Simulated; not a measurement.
**Nb: computed property card**

Nb:
```cif
data_Nb
_chemical_formula_sum 'Nb1'
_space_group_name_H-M_alt 'P 1'
_space_group_IT_number 1
_cell_length_a 2.85974
_cell_length_b 2.85974
_cell_length_c 2.85974
_cell_angle_alpha 109.471
_cell_angle_beta 109.471
_cell_angle_gamma 109.471
loop_
_space_group_symop_operation_xyz
  'x, y, z'
loop_
_atom_site_label
_atom_site_type_symbol
_atom_site_fract_x
_atom_site_fract_y
_atom_site_fract_z
_atom_site_occupancy
Nb1 Nb 0.00000 0.00000 0.00000 1
```

Space group Im-3m (No. 229), bcc (W type); conventional cell a = 3.3021 Å, b = 3.3021 Å, c = 3.3021 Å, α = 90.00°, β = 90.00°, γ = 90.00°.

Method: r²SCAN (plane waves, PAW). Structure relaxed to zero pressure with the same functional. Other levels are named where they apply.

### Cell and energy

```json
{
 "volume_per_atom": "18.00 Å³",
 "density": "8.57 g/cm³"
}
```

### Electronic structure

```json
{
  "electronic_character": "metallic (no gap)",
  "Density of states at the Fermi level": "1.4 states/eV per atom (mean over ±0.08 eV)",
  "Gap with spin–orbit coupling": "none (metallic)"
}
```

### Mechanics

```json
{
 "Bulk modulus (Birch–Murnaghan fit)": "1720 kbar",
 "Pressure derivative B′": "3.7",
 "Elastic constants (relaxed ions, GPa)": "C11 = 252, C12 = 137, C44 = 11.9",
 "mechanical_stability": "stable (all eigenvalues of C positive)",
 "hill_bulk_and_shear_moduli": "175 and 23.8 GPa",
 "Young's modulus": "68.4 GPa",
 "Poisson's ratio": "0.43",
 "debye_temperature_from_the_elastic_constants": "215 K"
}
```

Measured values beside these (the calculation is for a static lattice, so differences also hold thermal and zero-point effects unless the basis says static lattice):

| quantity | measured | r²SCAN | basis and source |
|---|---|---|---|
| a (Å) | 3.294 | 3.302 | static lattice; 0 K; static lattice: zero-point anharmonic expansion removed; as given in Daniel Mejia-Rodriguez, S. B. Trickey, Physical review. B. (2018), arXiv:1807.09216 |
| B₀ (GPa) | 173 | 172 | static lattice; 0 K; 0 K value with the zero-point phonon effect removed; as given in Daniel Mejia-Rodriguez, S. B. Trickey, Physical review. B. (2018), arXiv:1807.09216 |
| C11 (GPa) | 253 | 252 | 0 K or low temperature; 4 K; as given in Rui Wang, Xiaoxiao Ma, Linfeng Zhang et al., Physical Review Materials (2022), arXiv:2209.12322 |
| C12 (GPa) | 133 | 137 | 0 K or low temperature; 4 K; as given in Rui Wang, Xiaoxiao Ma, Linfeng Zhang et al., Physical Review Materials (2022), arXiv:2209.12322 |
| C44 (GPa) | 30.8 | 11.9 | 0 K or low temperature; 4 K; as given in Rui Wang, Xiaoxiao Ma, Linfeng Zhang et al., Physical Review Materials (2022), arXiv:2209.12322 |

Symmetry was held in the r²SCAN relaxation. The run is not spin-polarised. As this level gives no gap, shear constants depend on the k-mesh and smearing (Fermi–Dirac, 0.1 eV here). On the denser mesh and wider smearing of the elastic run this cell carries a stress of 0.4 GPa. Spin–orbit coupling is left out wherever it is not named.

Potentials: the later of the program's two PAW sets.
